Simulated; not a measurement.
# AlBH₃ (quartet): from Hartree-Fock to the top rungs, cc-pVDZ, part 2 of 2

Gaussian basis; cc-pVDZ, core rule «outside noble gas», up to 6 orbitals frozen.

## Step 8: CCSDT(Q) on UHF

Contents of in.yaml:

```yaml
crystal:
  periodic: [false, false, false]
  atoms:
    - {symbol: B, position_ang: [0.000000, 0.000000, 1.378062]}
    - {symbol: Al, position_ang: [0.000000, 0.000000, -0.616560]}
    - {symbol: H, position_ang: [0.000000, 1.043975, 1.963476]}
    - {symbol: H, position_ang: [0.000000, -1.043975, 1.963476]}
    - {symbol: H, position_ang: [0.000000, 0.000000, -2.203146]}
basis:
  gaussian: {orbitals: cc-pVDZ}
magnetization: {spin_polarized: true, initial_magnetization: 3}
correlation: {method: ccsdt_q, electrons: outside_noble_gas}
```

Launch:

```console
$ dft run in.yaml --threads 1 --pin off --events-out ev --progress --plain --max-ram 2393MiB
```

The program printed (excerpt; [...] marks lines left out):

```text
Functional definition: HF
  name "HF"
  cite "Fock, Z. Phys. 61, 126 (1930) doi:10.1007/BF01340294"
  parent pbe
[...]
869 factors; integrals over basis functions are off by at most 1.7e-7 eV
[...]
mean field -7296.33240042 eV, -268.1352700837 hartree, gradient 1.9e-6 eV, S^2 3.762397; 8 other end points of the search recorded, 0 dependent functions left out
determinant -7296.33240042 eV, -268.1352700837 hartree, with singles and doubles -7300.68500104 eV, -268.2952252062 hartree
determinant -7295.23317910 eV, -268.0948744451 hartree, with singles and doubles -7299.58482250 eV, -268.2547943907 hartree
determinant -7295.11275684 eV, -268.0904490088 hartree, with singles and doubles -7299.47551840 eV, -268.2507775389 hartree
determinant -7293.84689789 eV, -268.0439295503 hartree, with singles and doubles -7298.34826117 eV, -268.2093515998 hartree
6 core orbitals not correlated: weight in the atoms' cores, before any rotation towards them, 1.000 or more for the frozen orbitals, at most 0.000 for the correlated occupied ones
reference -7296.33240042 eV, -268.1352700837 hartree; 6, 3 occupied and 35, 38 virtual orbitals, 869 factors
second order -3.36309956 eV of doubles, -0.00000000 eV of singles
cycle   1  -4.02776791 eV  change   -6.6e-1 eV  update   7.7e-2
[...]
cycle  19  -4.51629815 eV  change   -8.4e-7 eV  update   8.3e-7
perturbative correction -0.00550058 eV, -0.0002021427 hartree
Total energy: -7300.85419916 eV, -268.3014431223 hartree
```

It took 48 s on 1 thread of Arm Neoverse N1, shared host; peak memory 0.34 GiB.

From the report: ⟨S²⟩ of the determinant 3.762 (pure quartet: 3.75); correlation -4.5218 eV; T1 0.035; largest double amplitude 0.09.

## Step 9: CASSCF and MRCISD+Q, 9 electrons in 11 orbitals

Edit in.yaml of step 8 so:

```diff
@@ -10,3 +10,3 @@
   gaussian: {orbitals: cc-pVDZ}
-magnetization: {spin_polarized: true, initial_magnetization: 3}
-correlation: {method: ccsdt_q, electrons: outside_noble_gas}
+magnetization: {spin_polarized: false, initial_magnetization: 3}
+correlation: {method: fic_mrcisd_q, electrons: outside_noble_gas, active_space: {window: {electrons: 9, orbitals: 11}, shells: [{species: Al, l: s, shell: 3}, {species: Al, l: p, shell: 3}, {species: B, l: s, shell: 2}, {species: B, l: p, shell: 2}, {species: H, l: s, shell: 1}]}}
```

Same command.

The program printed (excerpt; [...] marks lines left out):

```text
Functional definition: HF
  name "HF"
  cite "Fock, Z. Phys. 61, 126 (1930) doi:10.1007/BF01340294"
  parent pbe
[...]
869 factors; integrals over basis functions are off by at most 1.7e-7 eV
[...]
mean field -7296.26376340 eV, -268.1327477198 hartree, gradient 2.2e-6 eV, S^2 3.750000; 6 other end points of the search recorded, 0 dependent functions left out
reference -7296.26376340 eV, -268.1327477198 hartree; 12, 9 occupied and 35, 38 virtual orbitals, 869 factors
state -7298.10943026 eV, -268.2005747257 hartree
contracted CI cycle   1: correlation 0.00000000 eV, 0.0000000000 hartree, residual 1.18e1 eV
contracted CI cycle   2: correlation -2.44058705 eV, -0.0896899196 hartree, residual 2.55e0 eV
contracted CI cycle   3: correlation -2.55405198 eV, -0.0938596792 hartree, residual 5.71e-1 eV
contracted CI cycle   4: correlation -2.55981140 eV, -0.0940713337 hartree, residual 1.41e-1 eV
contracted CI cycle   5: correlation -2.56015816 eV, -0.0940840770 hartree, residual 3.49e-2 eV
contracted CI cycle   6: correlation -2.56018005 eV, -0.0940848816 hartree, residual 9.45e-3 eV
contracted CI cycle   7: correlation -2.56018163 eV, -0.0940849397 hartree, residual 2.76e-3 eV
contracted CI cycle   8: correlation -2.56018178 eV, -0.0940849449 hartree, residual 8.82e-4 eV
state -7298.10943026 eV, -268.2005747257 hartree; corrected -7300.82207372 eV, -268.3002625342 hartree
Total energy: -7300.82207372 eV, -268.3002625342 hartree
Checks for a lower state left out: starts, orbital_swaps
```

It took 40 s on 1 thread of Arm Neoverse N1, shared host; peak memory 0.95 GiB.

From the report: 19,308 determinants; active occupations 1.97, 1.97, 1.95, 1.00, 1.00, 0.99, 0.05, 0.02, 0.02, 0.01, 0.01.

## Step 10: CASSCF and NEVPT4(SD), 9 electrons in 11 orbitals

Contents of in.yaml:

```yaml
crystal:
  periodic: [false, false, false]
  atoms:
    - {symbol: B, position_ang: [0.000000, 0.000000, 1.378062]}
    - {symbol: Al, position_ang: [0.000000, 0.000000, -0.616560]}
    - {symbol: H, position_ang: [0.000000, 1.043975, 1.963476]}
    - {symbol: H, position_ang: [0.000000, -1.043975, 1.963476]}
    - {symbol: H, position_ang: [0.000000, 0.000000, -2.203146]}
basis:
  gaussian: {orbitals: cc-pVDZ}
magnetization: {spin_polarized: false, initial_magnetization: 3}
correlation: {method: fic_nevpt4_sd, electrons: outside_noble_gas, active_space: {window: {electrons: 9, orbitals: 11}, shells: [{species: Al, l: s, shell: 3}, {species: Al, l: p, shell: 3}, {species: B, l: s, shell: 2}, {species: B, l: p, shell: 2}, {species: H, l: s, shell: 1}]}}
```

Same command.

The program printed:

```text
Functional definition: HF
  name "HF"
  cite "Fock, Z. Phys. 61, 126 (1930) doi:10.1007/BF01340294"
  parent pbe
  exchange = exact_x
  correlation = 0
869 factors; integrals over basis functions are off by at most 1.7e-7 eV
mean field evaluation 1: about -7294.5968 eV, gradient 1.1e1 eV
mean field evaluation 2: about -7294.6335 eV, gradient 1.1e1 eV
mean field evaluation 4: about -7296.1691 eV, gradient 2.0e0 eV
mean field evaluation 8: about -7296.2626 eV, gradient 2.1e-1 eV
mean field evaluation 16: about -7295.5214 eV, gradient 4.5e0 eV
mean field evaluation 32: about -7296.2628 eV, gradient 2.7e-1 eV
mean field -7296.26376340 eV, -268.1327477198 hartree, gradient 2.2e-6 eV, S^2 3.750000; 6 other end points of the search recorded, 0 dependent functions left out
reference -7296.26376340 eV, -268.1327477198 hartree; 12, 9 occupied and 35, 38 virtual orbitals, 869 factors
state -7298.10943026 eV, -268.2005747257 hartree
state -7298.10943026 eV, -268.2005747257 hartree; corrected -7300.73095887 eV, -268.2969141251 hartree
Total energy: -7300.73095887 eV, -268.2969141251 hartree
Checks for a lower state left out: starts, orbital_swaps
```

Wall time 36 s (1 thread of Arm Neoverse N1, shared host); peak memory 0.94 GiB.

From the report: 19,308 determinants; active occupations 1.97, 1.97, 1.95, 1.00, 1.00, 0.99, 0.05, 0.02, 0.02, 0.01, 0.01.

## Step 11: CASSCF and NEVPT2, 9 electrons in 11 orbitals

Contents of in.yaml:

```yaml
crystal:
  periodic: [false, false, false]
  atoms:
    - {symbol: B, position_ang: [0.000000, 0.000000, 1.378062]}
    - {symbol: Al, position_ang: [0.000000, 0.000000, -0.616560]}
    - {symbol: H, position_ang: [0.000000, 1.043975, 1.963476]}
    - {symbol: H, position_ang: [0.000000, -1.043975, 1.963476]}
    - {symbol: H, position_ang: [0.000000, 0.000000, -2.203146]}
basis:
  gaussian: {orbitals: cc-pVDZ}
magnetization: {spin_polarized: false, initial_magnetization: 3}
correlation: {method: sc_nevpt2, electrons: outside_noble_gas, active_space: {window: {electrons: 9, orbitals: 11}, shells: [{species: Al, l: s, shell: 3}, {species: Al, l: p, shell: 3}, {species: B, l: s, shell: 2}, {species: B, l: p, shell: 2}, {species: H, l: s, shell: 1}]}}
```

The command is unchanged.

The program printed:

```text
Functional definition: HF
  name "HF"
  cite "Fock, Z. Phys. 61, 126 (1930) doi:10.1007/BF01340294"
  parent pbe
  exchange = exact_x
  correlation = 0
869 factors; integrals over basis functions are off by at most 1.7e-7 eV
mean field evaluation 1: about -7294.5968 eV, gradient 1.1e1 eV
mean field evaluation 2: about -7294.6335 eV, gradient 1.1e1 eV
mean field evaluation 4: about -7296.1691 eV, gradient 2.0e0 eV
mean field evaluation 8: about -7296.2626 eV, gradient 2.1e-1 eV
mean field evaluation 16: about -7295.5214 eV, gradient 4.5e0 eV
mean field evaluation 32: about -7296.2628 eV, gradient 2.7e-1 eV
mean field -7296.26376340 eV, -268.1327477198 hartree, gradient 2.2e-6 eV, S^2 3.750000; 6 other end points of the search recorded, 0 dependent functions left out
reference -7296.26376340 eV, -268.1327477198 hartree; 12, 9 occupied and 35, 38 virtual orbitals, 869 factors
state -7298.10943026 eV, -268.2005747257 hartree
state -7298.10943026 eV, -268.2005747257 hartree; corrected -7300.08382697 eV, -268.2731324668 hartree
Total energy: -7300.08382697 eV, -268.2731324668 hartree
Checks for a lower state left out: starts, orbital_swaps
```

Wall time 25 s (1 thread of Arm Neoverse N1, shared host).

From the report: 19,308 determinants; active occupations 1.97, 1.97, 1.95, 1.00, 1.00, 0.99, 0.05, 0.02, 0.02, 0.01, 0.01.

## Step 12: How many determinants matter

Natural occupations of the CASSCF valence state about the gap (report; correlated orbitals 1 to 10): 1.972, 1.971, 1.950, 1.005, 1.000, 0.993, 0.050, 0.020, 0.020, 0.012. The count of effectively unpaired electrons, Σ n²(2 − n)², is 3.03; a single determinant of this spin has 3.

## Step 13: All levels against the top one

The yardstick is UCCSDT(Q), where the cluster series has nearly closed. Rows without a time come out of other runs: HF, MP2 and CCSD of CCSD(T), CCSDT of CCSDT(Q), CASSCF and MRCISD of the multireference runs.

Differences are taken before rounding.

```csv
method,energy from the lowest RHF (meV),from UCCSDT(Q) (meV),time
RHF,0.0,+4590.5,
UHF,-68.6,+4521.8,
RMP2,-3435.7,+1154.8,
UMP2,-3431.7,+1158.8,
CISD,-4165.2,+425.3,10 s
RCCSD,-4423.0,+167.5,
UCCSD,-4423.0,+167.5,
RCCSD(T),-4545.3,+45.2,6.5 s
UCCSD(T),-4544.6,+45.9,5.5 s
BCCD(T),-4544.8,+45.7,7 s
RCCSDT,-4584.6,+5.8,
UCCSDT,-4585.0,+5.5,
RCCSDT(Q),-4589.4,+1.1,52 s
UCCSDT(Q),-4590.5,0,48 s
CASSCF valence,-1845.7,+2744.8,
NEVPT2 valence,-3820.1,+770.4,25 s
NEVPT4(SD) valence,-4467.2,+123.2,36 s
MRCISD valence,-4405.9,+184.6,
MRCISD+Q valence,-4558.4,+32.1,40 s
```

Among the levels timed on like hardware and quicker than the yardstick, those that no quicker one beats, quickest first: UCCSD(T) (5.5 s, +45.9 meV); RCCSD(T) (6.5 s, +45.2 meV); MRCISD+Q valence (40 s, +32.1 meV).

## Step 14: Summary of results

The summary covers parts 1 to 2.

```
                         quantity                                        value
   UCCSDT(Q) below the RHF energy                                   -4.5905 eV
              RMP2 from UCCSDT(Q)                                  +1154.8 meV
              UMP2 from UCCSDT(Q)                                  +1158.8 meV
             RCCSD from UCCSDT(Q)                                   +167.5 meV
          RCCSD(T) from UCCSDT(Q)                                    +45.2 meV
          UCCSD(T) from UCCSDT(Q)                                    +45.9 meV
         RCCSDT(Q) from UCCSDT(Q)                                     +1.1 meV
    NEVPT2 valence from UCCSDT(Q)                                   +770.4 meV
NEVPT4(SD) valence from UCCSDT(Q)                                   +123.2 meV
  MRCISD+Q valence from UCCSDT(Q)                                    +32.1 meV
levels within 1 kcal/mol (43 meV)  RCCSDT, UCCSDT, RCCSDT(Q), MRCISD+Q valence
                    T1 diagnostic                                        0.029
   effectively unpaired electrons                                         3.03
```

**Reading.** RCCSD(T) lands +45.2 meV from the yardstick (1.0 % of the correlation energy). One determinant dominates. Of the multireference levels listed MRCISD+Q valence comes nearest in total energy (+32.1 meV), which doesn't show that its space is the better one. These misses are within one basis, not against nature; the frozen cores of restricted and unrestricted runs differ, which can shift their rows.

MRCISD+Q valence reaches 32.1 meV from the reference in 40 s, where UCCSDT(Q) took 48 s; the quickest level in the cost chart, UCCSD(T), takes 5.5 s and misses by 45.9 meV.
